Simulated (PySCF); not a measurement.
**C4H4N2 (SMILES c1cnccn1) at 6 levels**

Aim: a comparison of 6 runs (HF/STO-3G, HF/3-21G, B3LYP/6-31G*, B2PLYP/cc-pVDZ, wB97M-V/cc-pVDZ, SCS-MP2/cc-pVDZ) of C4H4N2. 

Program for the calculation: PySCF 2.14.0.

1 further run of the same task is left out (set aside as unsound or not needed).

**Experimental background.**

Pyrazine is a planar aromatic ring with two nitrogen atoms opposite each other, whose lone pairs (n) lie in the ring plane and whose π orbitals extend above and below it.

X-ray absorption of the vapour probes the empty orbitals from the 1s levels. At the carbon K-edge, the ground state has pre-edge peaks at 285.3 eV (1s → 1π*) and 285.8 eV (1s → 2π*), a σ*/Rydberg shoulder near 288.2 eV and a 3π* peak near 289.1 eV [2]. At the nitrogen K-edge, the 1π* and 3π* peaks lie at 398.7 and 402.9 eV [2]. The pre-edge positions come from earlier synchrotron work, to which the energy scale was aligned [2]. The 1π*–3π* separations, 3.8 eV for carbon and 4.2 eV for nitrogen, are unaffected by a uniform offset. A non-relativistic calculation should place the absolute energies too low, by roughly 0.1 eV for carbon and 0.2 eV for nitrogen.

Excitation at 266 nm opens vacancies in the π and n orbitals, giving transient bands assigned with the help of calculated spectra [2]:

- **¹B₂u (ππ*):** C 1s → π at 281.4 eV, seen only in about the first 50 fs [2].
- **¹B₃u (nπ*):** C 1s → π* at 287.2 eV; N 1s → n, 1π* and 3π* near 395.3, 397.6 and 401 eV [2].
- **¹Au (nπ*):** C 1s → π* at 284.2 eV; N 1s → n and 1π* at about 396.4 and 399.5 eV [2].

A carbon 1s → n band centred at 282.2 eV, initially broad, is shared by both nπ* states [2]. These bands belong to moving molecules, so a spectrum computed at one fixed geometry is not their direct counterpart.

The ring mode Q6a in S₁ (¹B₃u) appears as quantum beats in time-resolved photoelectron imaging of a molecular beam. Their Fourier transform gives 560 ± 40 cm⁻¹ for pyrazine-h4 and 550 ± 40 cm⁻¹ for pyrazine-d4, assigned by agreement with the known S₁ frequencies [1]. The difference lies well within the uncertainties and does not determine the isotope shift.

Sources

[1] "Ultrafast Internal Conversion of Aromatic Molecules Studied by Photoelectron Spectroscopy using Sub-20 fs Laser Pulses" (2014, doi:10.3390/molecules19022410)
[2] "Electronic dynamics created at conical intersections and its dephasing in aqueous solution" (2024, doi:10.1038/s41567-024-02703-w)

The runs below aren't set against these values.

### Step 1. The system as given

C4H4N2: 10 atoms, total charge 0, spin state singlet. As SMILES, `c1cnccn1`. The coordinates come from a PBE0-D4/def2-TZVP relaxation.

Bond lengths: C1–C2 1.388 Å, C2–N3 1.327 Å, N3–C4 1.327 Å, C4–C5 1.388 Å, C1–N6 1.327 Å, C5–N6 1.327 Å, C1–H7 1.086 Å, C2–H8 1.086 Å, C4–H9 1.086 Å, C5–H10 1.086 Å. Some angles: C1–C2–N3 122.0°, C2–C1–N6 122.0°, C2–N3–C4 116.1°, N3–C4–C5 122.0°, C4–C5–N6 122.0°, C1–N6–C5 116.1°, C1–C2–H8 120.8°, N3–C2–H8 117.2°, C2–C1–H7 120.8°, N6–C1–H7 117.2°. A long bond or contact: C2–C5 2.645 Å.

### Step 2. A single-point energy at HF/STO-3G (run 1)

run.py reads:

```python
from pyscf import gto, scf

mol = gto.Mole()
mol.atom = '''
C    0.476600  -0.947700  -0.800200
C   -0.498600  -1.217100   0.150600
N   -0.972600  -0.276100   0.956700
C   -0.460000   0.937500   0.800700
C    0.515200   1.206900  -0.150000
N    0.989300   0.265900  -0.956100
H    0.851400  -1.732600  -1.450700
H   -0.905400  -2.218000   0.262200
H   -0.834800   1.722400   1.451200
H    0.922000   2.207800  -0.261700
'''
mol.verbose = 4
mol.basis = 'sto-3g'
mol.max_memory = 1860
mol.build()

hf = scf.RHF(mol)
hf.conv_tol = 1e-10
hf.kernel()
if not hf.converged:
    hf = hf.newton().run(hf.mo_coeff, hf.mo_occ)

etot = hf.e_tot
print('Final energy', etot)
```

Launch:

```sh
OMP_NUM_THREADS=1 python run.py
```

Log:

```text
PySCF version 2.14.0

[... 62 lines left out ...]
converged SCF energy = -259.379427765869
Final energy -259.3794277658694
```

It took 0.96 s on 1 thread of Intel Xeon at 2.70GHz, shared host; peak memory 0.1 GiB.

### Step 3. The energy at HF/3-21G (run 2)

calc.py reads:

```python
# c1cnccn1
from pyscf import gto

molecule = gto.Mole()
molecule.atom = '''
C    0.476600  -0.947700  -0.800200
C   -0.498600  -1.217100   0.150600
N   -0.972600  -0.276100   0.956700
C   -0.460000   0.937500   0.800700
C    0.515200   1.206900  -0.150000
N    0.989300   0.265900  -0.956100
H    0.851400  -1.732600  -1.450700
H   -0.905400  -2.218000   0.262200
H   -0.834800   1.722400   1.451200
H    0.922000   2.207800  -0.261700
'''
molecule.max_memory = 1860
molecule.verbose = 3
molecule.basis = '3-21g'
molecule.charge = 0
molecule.build()

mf = molecule.RHF()
mf.conv_tol = 1e-10
mf.kernel()
if not mf.converged:
    mf = mf.newton().run(mf.mo_coeff, mf.mo_occ)

etot = mf.e_tot
print('Final energy', etot)
```

Launch:

```sh
OMP_NUM_THREADS=1 python calc.py
```

Log:

```text
converged SCF energy = -261.195715861519
Final energy -261.1957158615194
```

It took 1.6 s on 1 thread of Intel Xeon at 2.70GHz, shared host; peak memory 0.13 GiB.

Runs 3 to 4 aren't shown in full; the table further down has their settings and results.

### Step 4. A single-point energy at wB97M-V/cc-pVDZ (run 5)

run.py reads:

```python
from pyscf import gto, dft

molecule = gto.M(
    atom='''
C      0.900643    -1.790893    -1.512159
C     -0.942217    -2.299986     0.284593
N     -1.837948    -0.521753     1.807901
C     -0.869274     1.771618     1.513104
C      0.973587     2.280710    -0.283459
N      1.869506     0.502478    -1.806767
H      1.608913    -3.274139    -2.741426
H     -1.710958    -4.191413     0.495486
H     -1.577543     3.254864     2.742371
H      1.742327     4.172137    -0.494541
''',
    unit='bohr',
    verbose=4,
    max_memory=1860,
    spin=0,
    basis='cc-pvdz',
)

mf = dft.RKS(molecule, xc='wb97m-v')
mf.conv_tol = 1e-10
mf.nlcgrids.level = 1
mf.grids.level = 5
mf.kernel()
if not mf.converged:
    mf = mf.newton().run(mf.mo_coeff, mf.mo_occ)

etot = mf.e_tot
print('E(%s) = %.9f' % ('WB97M-V', etot))
```

Launch:

```sh
OMP_NUM_THREADS=1 python run.py
```

Log:

```text
PySCF version 2.14.0

[... 88 lines left out ...]
converged SCF energy = -264.237700829042
E(WB97M-V) = -264.237700829
```

It took 2.3 min on 1 thread of Intel Xeon at 2.70GHz, shared host; peak memory 0.6 GiB.

### Step 5. A single-point energy at SCS-MP2/cc-pVDZ (run 6)

input.py reads:

```python
from pyscf import gto, mp

mol = gto.Mole()
mol.atom = '''
C        0.476600      -0.947700      -0.800200
C       -0.498600      -1.217100       0.150600
N       -0.972600      -0.276100       0.956700
C       -0.460000       0.937500       0.800700
C        0.515200       1.206900      -0.150000
N        0.989300       0.265900      -0.956100
H        0.851400      -1.732600      -1.450700
H       -0.905400      -2.218000       0.262200
H       -0.834800       1.722400       1.451200
H        0.922000       2.207800      -0.261700
'''
mol.max_memory = 1860
mol.basis = 'cc-pvdz'
mol.charge = 0
mol.verbose = 4
mol.build()

mf = mol.RHF()
mf.conv_tol = 1e-10
mf.kernel()
if not mf.converged:
    mf = mf.newton().run(mf.mo_coeff, mf.mo_occ)

pt = mp.MP2(mf, frozen=6).run()
etot = mf.e_tot + 1.2 * pt.e_corr_os + pt.e_corr_ss / 3
print(f'total energy: {etot:.8f} hartree')
```

Launch:

```sh
OMP_NUM_THREADS=1 python input.py
```

Log:

```text
PySCF version 2.14.0

[... 64 lines left out ...]
converged SCF energy = -262.703955903902
[... 1 line left out ...]
******** <class 'pyscf.mp.mp2.RMP2'> ********
nocc = 15, nmo = 98
frozen orbitals 6
E(RMP2) = -263.536606501217  E_corr = -0.832650597315314
E(SCS-RMP2) = -263.50723601868  E_corr = -0.803280114778074
E_corr(same-spin) = -0.226039156154196
E_corr(oppo-spin) = -0.606611441161118
total energy: -263.50723602 hartree
```

It took 3.6 s on 1 thread of Intel Xeon at 2.70GHz, shared host; peak memory 0.29 GiB.

### Step 6. The series

| run | level | integration grid | frozen core orbitals | energy (Eh) | dipole moment (D) of the reference | HOMO energy (eV) | LUMO energy (eV) | wall time |
| --- | --- | --- | --- | --- | --- | --- | --- | --- |
| 1 | HF/STO-3G | – | – | -259.379428 | 0.00 | -8.78 | 5.97 | 0.96 s |
| 2 | HF/3-21G | – | – | -261.195716 | 0.00 | -10.16 | 2.84 | 1.6 s |
| 3 | B3LYP/6-31G* (spherical functions) | 5 | – | -264.310729 | 0.00 | -6.77 | -1.34 | 27 s |
| 4 | B2PLYP/cc-pVDZ | 5 | 6 | -264.062150 | 0.00 | -8.55 | 0.25 | 26 s |
| 5 | wB97M-V/cc-pVDZ | 5 | – | -264.237701 | 0.00 | -9.44 | 0.99 | 2.3 min |
| 6 | SCS-MP2/cc-pVDZ | – | 6 | -263.507236 | 0.00 | -9.75 | 2.62 | 3.6 s |

### Step 7. Results

```
                                          quantity          value
                               run 6: total energy  -263.50724 Eh
       run 6: dipole moment (Hartree–Fock density)         0.00 D
        run 6: HOMO energy (Hartree–Fock orbitals)       -9.75 eV
        run 6: LUMO energy (Hartree–Fock orbitals)        2.62 eV
      run 6: HOMO–LUMO gap (Hartree–Fock orbitals)       12.37 eV
run 6: correlation energy (6 core orbitals frozen)     -803.3 mEh
```

**Reading.** Over runs 1, 2, 3, 4, 5 the HOMO–LUMO gap runs from 5.43 eV (B3LYP/6-31G*) to 14.74 eV (HF/STO-3G). The two ends differ in method and basis. Totals of different functionals can't be ranked against each other. In run 1 the basis is minimal, so the values are rough. All runs together took 3.3 min, the longest 2.3 min.
